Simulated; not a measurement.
Zinc-blende CdTe, treated with PBEsol (PAW).

Total energies, extrapolated to zero smearing (they compare only within this program, potentials and cutoff; free atoms with spin allowed, lowest state found):

```json
[
 {"system": "zinc-blende CdTe, relaxed", "energy (eV/atom)": "-7543.1731"},
 {"system": "free Cd atom", "energy (eV/atom)": "-8182.8670"},
 {"system": "free Te atom", "energy (eV/atom)": "-6898.6936"}
]
```

Task: Work out the cohesive energy per atom.

Result: E_coh = [1 × (-8182.8670) + 1 × (-6898.6936)]/2 − (-7543.1731) = 2.39 eV/atom. The reference value is 2.23 eV/atom (measured, zero-point energy (9/8 kB θD) added and atomic spin-orbit splittings removed, spin-orbit-averaged atoms, our sources range from 2.09 to 2.23; as tabulated in Albrecht et al. (1997), arXiv:cond-mat/9706128), not set against a level without spin–orbit coupling.

Spin–orbit coupling is left out; its size isn't shown.

The PAW data were made under PBE.
